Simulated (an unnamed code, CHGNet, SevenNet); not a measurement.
How well does each level of theory give the equilibrium lattice constant a of 1T (CdI2-type) HfSe2?

Reference value: 3.748 Å (measured, temperature not stated, no zero-point or thermal correction; as tabulated in Björkman (2014), arXiv:1406.2436).

**Question.** What do CHGNet 0.3.0, CHGNet-r²SCAN, SevenNet-l3i5, LDA, PBE, PBEsol, r²SCAN, HSE06, PBE0 give, and how far is each from the reference?

**Answer.** 
```
level (code)              value (Å)  difference (%)
------------------------  ---------  --------------
CHGNet 0.3.0 (CHGNet)         3.775           +0.72
CHGNet-r²SCAN (CHGNet)        3.796           +1.28
SevenNet-l3i5 (SevenNet)      3.771           +0.61
LDA (unnamed code)                  3.666           -2.19
PBE (unnamed code)                  3.773           +0.67
PBEsol (unnamed code)               3.704           -1.17
r²SCAN (unnamed code)               3.773           +0.67
HSE06 (unnamed code)                3.770           +0.59
PBE0 (unnamed code)                 3.770           +0.59
```

The reference's temperature isn't stated, so close values are not ranked against it. Off by more than 1.25 % (a bound picked here): CHGNet-r²SCAN (+1.28 %), LDA (-2.19 %).

The measured value isn't corrected to a static lattice, so vibrations enter the comparison. A static lattice is as a rule a little smaller than the measured one.  Density-functional levels without +SOC have no spin–orbit coupling. LDA, PBE, PBEsol, r²SCAN, HSE06, PBE0: the cell comes from a level without a dispersion term, which matters for the spacing of layers, chains or molecules. Cutoffs and k meshes differ between the levels. The unnamed code's density-functional and Hartree–Fock values are scalar-relativistic unless marked +SOC, with PAW data made under PBE.

Machine-learned potentials (CHGNet 0.3.0, CHGNet-r²SCAN, SevenNet-l3i5) are trained on DFT data, which may include these solids.

Differences are worked out from the printed values.

The unnamed code is an electronic-structure program.
